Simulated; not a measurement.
# BHClF (singlet): correlated methods under varied settings

What do other methods and options give for BHClF (singlet) at this geometry, and how long do they take?

Method: the settings change from run to run; program: unnamed code, Gaussian basis.

9 further runs of the same task are left out: 1 for a known fault of the program, 1 that didn't finish, 7 set aside as unsound or not needed. Runs told in other sessions of the task aren't counted.

## 1. What is computed

The geometry is a PBE0/def2-TZVP stationary point (not a proven minimum).

4 atoms, charge 0, spin multiplicity 1.

Atoms are counted from 1 here; the program's logs count them from 0.

Bond lengths: Cl1–B2 1.742 Å, B2–F3 1.311 Å, B2–H4 1.190 Å. Angles: Cl1–B2–F3 119.0°, Cl1–B2–H4 120.7°, F3–B2–H4 120.4°.

## 2. CISDT/STO-3G

The input, in.yaml:

```yaml
crystal:
  periodic: [false, false, false]
  atoms:
    - {symbol: Cl, position_ang: [0.000000, -0.064271, 1.047363]}
    - {symbol: B, position_ang: [0.000000, 0.556722, -0.580490]}
    - {symbol: F, position_ang: [0.000000, -0.288608, -1.582626]}
    - {symbol: H, position_ang: [0.000000, 1.729234, -0.782892]}
basis:
  gaussian: {orbitals: STO-3G}
correlation: {active_space: {ras: {orbitals: [9, 0, 4], electrons: 18, max_holes: 3, max_particles: 3}, fixed_orbitals: true}}
accuracy: high
scf: {lower_state_search: off}
```

Command:

```bash
$ dft run in.yaml --threads 1 --pin off --events-out ev --progress --plain --max-ram 2393MiB
```

Standard output:

```text
Functional definition: HF
  name "HF"
  cite "Fock, Z. Phys. 61, 126 (1930) doi:10.1007/BF01340294"
  parent pbe
  exchange = exact_x
  correlation = 0
these checks for a lower state are left out or cut short: stability, starts, cluster_reference, orbital_swaps, neighbouring_geometries, increment
348 factors; integrals over basis functions are off by at most 3.0e-8 eV
mean field evaluation 1: about -15716.7538 eV, gradient 2.3e1 eV
mean field evaluation 2: about -15716.8002 eV, gradient 2.4e1 eV
mean field evaluation 4: about -15719.0157 eV, gradient 1.2e0 eV
mean field evaluation 8: about -15719.0212 eV, gradient 1.8e-5 eV
mean field -15719.02118371 eV, -577.6633737660 hartree, gradient 1.4e-8 eV, S^2 0.000000; 0 other end points of the search recorded, 0 dependent functions left out
reference -15719.02118371 eV, -577.6633737660 hartree; 16, 16 occupied and 4, 4 virtual orbitals, 348 factors
state -15721.35947969 eV, -577.7493045582 hartree
Total energy: -15721.35947969 eV, -577.7493045582 hartree
Checks for a lower state left out: stability, starts, cluster_reference, orbital_swaps, neighbouring_geometries, increment
```

Run time: 0.42 s. Hardware: 1 thread of Arm Neoverse V1, shared host.

From the report: 9,073 determinants.

## 3. CCSD on RHF/cc-pVDZ

The input, in.yaml:

```yaml
crystal:
  periodic: [false, false, false]
  atoms:
    - {symbol: Cl, position_ang: [0.000000, -0.064271, 1.047363]}
    - {symbol: B, position_ang: [0.000000, 0.556722, -0.580490]}
    - {symbol: F, position_ang: [0.000000, -0.288608, -1.582626]}
    - {symbol: H, position_ang: [0.000000, 1.729234, -0.782892]}
basis:
  gaussian: {orbitals: cc-pVDZ}
magnetization: {spin_polarized: false}
correlation: {method: ccsd, electrons: all}
```

Same command.

Standard output (excerpt; [...] marks lines left out):

```text
Functional definition: HF
  name "HF"
  cite "Fock, Z. Phys. 61, 126 (1930) doi:10.1007/BF01340294"
  parent pbe
[...]
496 factors; integrals over basis functions are off by at most 1.1e-3 eV
[...]
mean field -15899.85340977 eV, -584.3088355013 hartree, gradient 1.4e-6 eV, S^2 0.000000; 0 other end points of the search recorded, 0 dependent functions left out
reference -15899.85340977 eV, -584.3088355013 hartree; 16, 16 occupied and 35, 35 virtual orbitals, 496 factors
second order -11.29452574 eV of doubles, -0.00000000 eV of singles
cycle   1  -11.55732396 eV  change   -2.6e-1 eV  update   7.7e-2
[...]
cycle   8  -11.85625112 eV  change    5.0e-6 eV  update   1.8e-5
Total energy: -15911.70966089 eV, -584.7445446934 hartree
```

It took 0.93 s on 1 thread of Arm Neoverse V1, shared host.

From the report: correlation -11.8563 eV; T1 0.010; largest double amplitude 0.03.

## 4. NEVPT4(SD)(2,6)/6-31G

Changes to in.yaml since step 3:

```diff
@@ -8,4 +8,3 @@
 basis:
-  gaussian: {orbitals: cc-pVDZ}
-magnetization: {spin_polarized: false}
-correlation: {method: ccsd, electrons: all}
+  gaussian: {orbitals: 6-31G}
+correlation: {method: fic_nevpt4_sd, electrons: valence, active_space: {window: {electrons: 2, orbitals: 6}}}
```

The command is unchanged.

Standard output (excerpt; [...] marks lines left out):

```text
Functional definition: HF
  name "HF"
  cite "Fock, Z. Phys. 61, 126 (1930) doi:10.1007/BF01340294"
  parent pbe
[...]
373 factors; integrals over basis functions are off by at most 2.6e-4 eV
[...]
mean field -15897.23062094 eV, -584.2124497897 hartree, gradient 6.1e-6 eV, S^2 0.000000; 0 other end points of the search recorded, 0 dependent functions left out
reference -15897.23062094 eV, -584.2124497897 hartree; 16, 16 occupied and 17, 17 virtual orbitals, 373 factors
state -15897.77101562 eV, -584.2323089278 hartree
state -15897.77101562 eV, -584.2323089278 hartree; corrected -15903.41962394 eV, -584.4398914548 hartree
state -15897.72069311 eV, -584.2304596098 hartree
state -15897.72069311 eV, -584.2304596098 hartree; corrected -15903.36713011 eV, -584.4379623423 hartree
state -15897.77101562 eV, -584.2323089278 hartree; corrected -15903.41962394 eV, -584.4398914548 hartree
the orbitals are reached from a further start. From the first start the search ends at -15897.72069101 eV, -584.2304595326 hartree
WARN: 1 active orbitals are nearly empty or full. The corrections depend on them more than the energy does, and are more stable in an active space without them
Total energy: -15903.41962394 eV, -584.4398914548 hartree
```

Run time: 3.3 s. Hardware: 1 thread of Arm Neoverse V1, shared host.

From the report: 26 determinants; active occupations 1.98, 0.02, 0.00, 0.00, 0.00, 0.00. The report marks this result as in doubt.

## 5. CISD/def2-SVP

Changes to in.yaml since step 4:

```diff
@@ -8,3 +8,3 @@
 basis:
-  gaussian: {orbitals: 6-31G}
-correlation: {method: fic_nevpt4_sd, electrons: valence, active_space: {window: {electrons: 2, orbitals: 6}}}
+  gaussian: {orbitals: def2-SVP}
+correlation: {active_space: {ras: {orbitals: [9, 0, 35], electrons: 18, max_holes: 2, max_particles: 2}, fixed_orbitals: true}}
```

The command is unchanged.

Standard output:

```text
Functional definition: HF
  name "HF"
  cite "Fock, Z. Phys. 61, 126 (1930) doi:10.1007/BF01340294"
  parent pbe
  exchange = exact_x
  correlation = 0
480 factors; integrals over basis functions are off by at most 1.2e-3 eV
mean field evaluation 1: about -15891.7394 eV, gradient 2.3e1 eV
mean field evaluation 2: about -15891.7423 eV, gradient 2.3e1 eV
mean field evaluation 4: about -15893.0101 eV, gradient 2.0e0 eV
mean field evaluation 8: about -15893.0259 eV, gradient 7.8e-5 eV
mean field -15893.02588826 eV, -584.0579287137 hartree, gradient 1.8e-6 eV, S^2 0.000000; 0 other end points of the search recorded, 0 dependent functions left out
reference -15893.02588826 eV, -584.0579287137 hartree; 16, 16 occupied and 35, 35 virtual orbitals, 480 factors
state -15903.48552696 eV, -584.4423133463 hartree
Total energy: -15903.48552696 eV, -584.4423133463 hartree
```

Run time: 2.5 s. Hardware: 1 thread of Arm Neoverse V1, shared host.

From the report: 74,062 determinants.

## 6. CCSD on UHF/def2-SVP

Changes to in.yaml since step 5:

```diff
@@ -9,2 +9,3 @@
   gaussian: {orbitals: def2-SVP}
-correlation: {active_space: {ras: {orbitals: [9, 0, 35], electrons: 18, max_holes: 2, max_particles: 2}, fixed_orbitals: true}}
+magnetization: {spin_polarized: true, initial_magnetization: 0}
+correlation: {method: ccsd, electrons: valence}
```

Launched as before.

Standard output (excerpt; [...] marks lines left out):

```text
Functional definition: HF
  name "HF"
  cite "Fock, Z. Phys. 61, 126 (1930) doi:10.1007/BF01340294"
  parent pbe
[...]
480 factors; integrals over basis functions are off by at most 1.2e-3 eV
[...]
mean field -15893.02588826 eV, -584.0579287137 hartree, gradient 8.6e-7 eV, S^2 0.000000; 0 other end points of the search recorded, 0 dependent functions left out
7 core orbitals not correlated: weight in the atoms' cores, before any rotation towards them, 1.000 or more for the frozen orbitals, at most 0.000 for the correlated occupied ones
reference -15893.02588826 eV, -584.0579287137 hartree; 9, 9 occupied and 35, 35 virtual orbitals, 480 factors
second order -10.91652963 eV of doubles, -0.00000000 eV of singles
cycle   1  -11.22634664 eV  change   -3.1e-1 eV  update   7.6e-2
[...]
cycle   8  -11.52077835 eV  change   -2.3e-6 eV  update   1.8e-5
Total energy: -15904.54666661 eV, -584.4813095091 hartree
```

Wall time 1.1 s (1 thread of Arm Neoverse V1, shared host).

From the report: ⟨S²⟩ of the determinant 0.000 (pure singlet: 0.00); correlation -11.5208 eV; T1 0.013; largest double amplitude 0.03.

## 7. BCCD(T)/def2-mTZVP

Changes to in.yaml since step 6:

```diff
@@ -8,4 +8,6 @@
 basis:
-  gaussian: {orbitals: def2-SVP}
-magnetization: {spin_polarized: true, initial_magnetization: 0}
-correlation: {method: ccsd, electrons: valence}
+  gaussian: {orbitals: def2-mTZVP}
+magnetization: {spin_polarized: false}
+hamiltonian: {xc: {name: r2SCAN}}
+correlation: {method: bccd_t, electrons: outside_noble_gas, diis_vectors: 2}
+scf: {lower_state_search: off}
```

The command is unchanged.

Standard output (excerpt; [...] marks lines left out):

```text
Functional definition: r2SCAN
  name "r2SCAN"
  cite "Furness, Kaplan, Ning, Perdew & Sun, J. Phys. Chem. Lett. 11, 8208 (2020) doi:10.1021/acs.jpclett.0c02405"
  cite "Furness, Kaplan, Ning, Perdew & Sun, J. Phys. Chem. Lett. 11, 9248 (2020) doi:10.1021/acs.jpclett.0c03077"
  parent r2scan
[...]
543 factors; integrals over basis functions are off by at most 1.1e-3 eV
[...]
mean field -15933.71344321 eV, -585.5531687791 hartree, gradient 4.0e-6 eV, S^2 0.000000; 0 other end points of the search recorded, 0 dependent functions left out
7 core orbitals not correlated: weight in the atoms' cores, before any rotation towards them, 1.000 or more for the frozen orbitals, at most 0.000 for the correlated occupied ones
reference -15900.68756682 eV, -584.3394902073 hartree; 9, 9 occupied and 47, 47 virtual orbitals, 543 factors
second order -11.65831900 eV of doubles, -0.34315203 eV of singles
cycle   1  -11.64376038 eV  change    3.4e-1 eV  update   9.4e-2
[...]
cycle  10  -12.00143639 eV  change   -6.5e-6 eV  update   1.4e-5
perturbative correction -0.34313351 eV, -0.0126099240 hartree
Total energy: -15913.03213672 eV, -584.7931447839 hartree
Checks for a lower state left out: stability, starts, cluster_reference, orbital_swaps, neighbouring_geometries, increment
```

Wall time 2.5 s (1 thread of Arm Neoverse V1, shared host).

From the report: correlation -12.3446 eV; largest double amplitude 0.03.

## 8. BCCD(T)/cc-pVDZ

Changes to in.yaml since step 7:

```diff
@@ -8,6 +8,5 @@
 basis:
-  gaussian: {orbitals: def2-mTZVP}
+  gaussian: {orbitals: cc-pVDZ}
 magnetization: {spin_polarized: false}
-hamiltonian: {xc: {name: r2SCAN}}
-correlation: {method: bccd_t, electrons: outside_noble_gas, diis_vectors: 2}
-scf: {lower_state_search: off}
+hamiltonian: {xc: {name: PBE0}}
+correlation: {method: bccd_t, electrons: outside_noble_gas}
```

Same command.

Standard output (excerpt; [...] marks lines left out):

```text
Functional definition: PBE0
  name "PBE0"
  cite "Adamo & Barone, J. Chem. Phys. 110, 6158 (1999) doi:10.1063/1.478522"
  cite "Perdew, Burke & Ernzerhof, Phys. Rev. Lett. 77, 3865 (1996) doi:10.1103/PhysRevLett.77.3865"
  parent pbe
[...]
496 factors; integrals over basis functions are off by at most 1.1e-3 eV
[...]
mean field -15927.04912547 eV, -585.3082596193 hartree, gradient 4.2e-6 eV, S^2 0.000000; 0 other end points of the search recorded, 0 dependent functions left out
7 core orbitals not correlated: weight in the atoms' cores, before any rotation towards them, 1.000 or more for the frozen orbitals, at most 0.000 for the correlated occupied ones
reference -15899.49026270 eV, -584.2954900926 hartree; 9, 9 occupied and 35, 35 virtual orbitals, 496 factors
second order -11.39535492 eV of doubles, -0.25912530 eV of singles
cycle   1  -11.55434604 eV  change    8.5e-2 eV  update   9.0e-2
[...]
cycle   8  -11.88298299 eV  change    2.2e-5 eV  update   1.8e-5
perturbative correction -0.27273312 eV, -0.0100227575 hartree
Total energy: -15911.64597881 eV, -584.7422044203 hartree
```

It took 1.7 s on 1 thread of Arm Neoverse V1, shared host.

From the report: correlation -12.1557 eV; largest double amplitude 0.03.

## 9. HF/STO-3G

Changes to in.yaml since step 8:

```diff
@@ -8,5 +8,6 @@
 basis:
-  gaussian: {orbitals: cc-pVDZ}
-magnetization: {spin_polarized: false}
-hamiltonian: {xc: {name: PBE0}}
-correlation: {method: bccd_t, electrons: outside_noble_gas}
+  gaussian: {orbitals: STO-3G}
+magnetization: {spin_polarized: true, initial_magnetization: 0}
+hamiltonian: {xc: hf, pseudopotentials: {relativity: scalar}}
+scf: {lower_state_search: off}
+output: {forces: true, orbitals: {seedname: orbitals}}
```

The command is unchanged.

Standard output (excerpt; [...] marks lines left out):

```text
Functional definition: HF
  name "HF"
  cite "Fock, Z. Phys. 61, 126 (1930) doi:10.1007/BF01340294"
  parent pbe
[...]
247 factors; integrals over basis functions are off by at most 3.3e-5 eV
[...]
mean field -15750.31047944 eV, -578.8132341754 hartree, gradient 1.9e-6 eV, S^2 0.000000; 0 other end points of the search recorded, 0 dependent functions left out
[...]
reference -15750.31047944 eV, -578.8132341754 hartree; 16, 16 occupied and 4, 4 virtual orbitals, 247 factors
Total energy: -15750.31047944 eV, -578.8132341754 hartree
Relativity: scalar
Atom 0 at     0.000000    -0.064271     1.047363 Å, force     0.000000    -0.439229     1.408083 eV/Å
Atom 1 at     0.000000     0.556722    -0.580490 Å, force     0.000000     0.363207    -2.712407 eV/Å
Atom 2 at     0.000000    -0.288608    -1.582626 Å, force    -0.000000     0.883196     1.036564 eV/Å
Atom 3 at     0.000000     1.729234    -0.782892 Å, force     0.000000    -0.807174     0.267760 eV/Å
Dipole moment:     0.000000     0.151218    -0.302758 e Å
Checks for a lower state left out: stability, starts, cluster_reference, orbital_swaps, neighbouring_geometries, increment
```

Run time: 0.18 s. Hardware: 1 thread of Arm Neoverse V1, shared host.

From the report: ⟨S²⟩ of the determinant 0.000 (pure singlet: 0.00).

## 10. BCCD(T) on RHF/6-31++G**

The input, in.yaml:

```yaml
crystal:
  periodic: [false, false, false]
  atoms:
    - {symbol: Cl, position_ang: [0.000000, -0.064271, 1.047363]}
    - {symbol: B, position_ang: [0.000000, 0.556722, -0.580490]}
    - {symbol: F, position_ang: [0.000000, -0.288608, -1.582626]}
    - {symbol: H, position_ang: [0.000000, 1.729234, -0.782892]}
basis:
  gaussian: {orbitals: "6-31++G**"}
magnetization: {spin_polarized: false}
correlation: {method: bccd_t, electrons: outside_noble_gas, diis_vectors: 12}
```

Same command.

Standard output (excerpt; [...] marks lines left out):

```text
Functional definition: HF
  name "HF"
  cite "Fock, Z. Phys. 61, 126 (1930) doi:10.1007/BF01340294"
  parent pbe
[...]
566 factors; integrals over basis functions are off by at most 1.3e-3 eV
[...]
mean field -15899.32361837 eV, -584.2893660266 hartree, gradient 1.9e-6 eV, S^2 0.000000; 0 other end points of the search recorded, 0 dependent functions left out
7 core orbitals not correlated: weight in the atoms' cores, before any rotation towards them, 1.000 or more for the frozen orbitals, at most 0.000 for the correlated occupied ones
reference -15899.32361837 eV, -584.2893660266 hartree; 9, 9 occupied and 51, 51 virtual orbitals, 566 factors
second order -10.56273858 eV of doubles, -0.00000000 eV of singles
cycle   1  -10.78918859 eV  change   -2.3e-1 eV  update   8.3e-2
[...]
cycle   9  -11.08921610 eV  change   -1.4e-5 eV  update   1.4e-5
perturbative correction -0.31624583 eV, -0.0116218201 hartree
Total energy: -15910.72908031 eV, -584.7085090217 hartree
```

Wall time 1.8 s (1 thread of Arm Neoverse V1, shared host).

From the report: correlation -11.4055 eV; largest double amplitude 0.03.

## 11. The runs in one table

Where basis and cores are those of an earlier RCCSDT(Q)/cc-pVDZ run (-15911.7376 eV), and the records show the same count of frozen orbitals and kind of state, the miss against it is given; a blank cell means that this couldn't be shown. † marks a result that the program doubts.

```csv
level,correlated,functions,energy (eV),from RCCSDT(Q) (meV),time
CISDT/STO-3G,outside noble gas,20,-15721.3595,,0.42 s
CCSD on RHF/cc-pVDZ,all,51,-15911.7097,,0.93 s
"NEVPT4(SD)(2,6)/6-31G †",valence,33,-15903.4196,,3.3 s
CISD/def2-SVP,valence,51,-15903.4855,,2.5 s
CCSD on UHF/def2-SVP,valence,51,-15904.5467,,1.1 s
BCCD(T)/def2-mTZVP (on r2SCAN orbitals),outside noble gas,63,-15913.0321,,2.5 s
BCCD(T)/cc-pVDZ (on PBE0 orbitals),outside noble gas,51,-15911.6460,91.6,1.7 s
HF/STO-3G (relativity set),,20,-15750.3105,,0.18 s
BCCD(T) on RHF/6-31++G**,outside noble gas,67,-15910.7291,,1.8 s
```

## 12. Results

```
quantity                               value
    runs                                   9
quickest  HF/STO-3G (relativity set), 0.18 s
 slowest      NEVPT4(SD)(2,6)/6-31G †, 3.3 s
```

What this shows: Total energies in different bases, with other cores or another treatment of relativity can't be set against each other. NEVPT4(SD)(2,6)/6-31G † took 18 times as long as HF/STO-3G (relativity set); the jobs differ in more than the method. Cores frozen from Kohn-Sham orbitals shift the total energy.
